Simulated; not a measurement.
### Question
Bi2Te3 in space group R-3m (No. 166; Bi on 6c, Te on 6c, Te on 3a) is relaxed with DFT-PBE+D3(BJ) with PAW potentials. What lattice parameters of the conventional cell result?

### Answer
a = 4.387 Å, c = 30.286 Å.

### Question
Give the free coordinates with the occupied sites.

### Answer
In one choice of origin and axes:

| atom | site | symmetry | x | y | z |
|---|---|---|---|---|---|
| Bi | 6c | 3m | 0.0000 | 0.0000 | 0.4002 |
| Te | 6c | 3m | 0.0000 | 0.0000 | 0.2093 |
| Te | 3a | -3m | 0.0000 | 0.0000 | 0.0000 |

### Question
Is it a metal or does it have a gap at this level?

### Answer
A gap of 0.27 eV, direct.

Measured, for comparison: a (Å) 4.386 [temperature not stated; as given in Xin Luo, Michael B. Sullivan, Su Ying Quek, Physical Review B (2012), arXiv:1308.1523] against 4.387; c (Å) 30.497 [temperature not stated; as given in Xin Luo, Michael B. Sullivan, Su Ying Quek, Physical Review B (2012), arXiv:1308.1523] against 30.286. The calculation is for a static lattice.

The PBE+D3(BJ) relaxation kept the symmetry of its start. Spin–orbit coupling is left out wherever it is not named.

Potentials: the earlier of the program's two PAW sets.
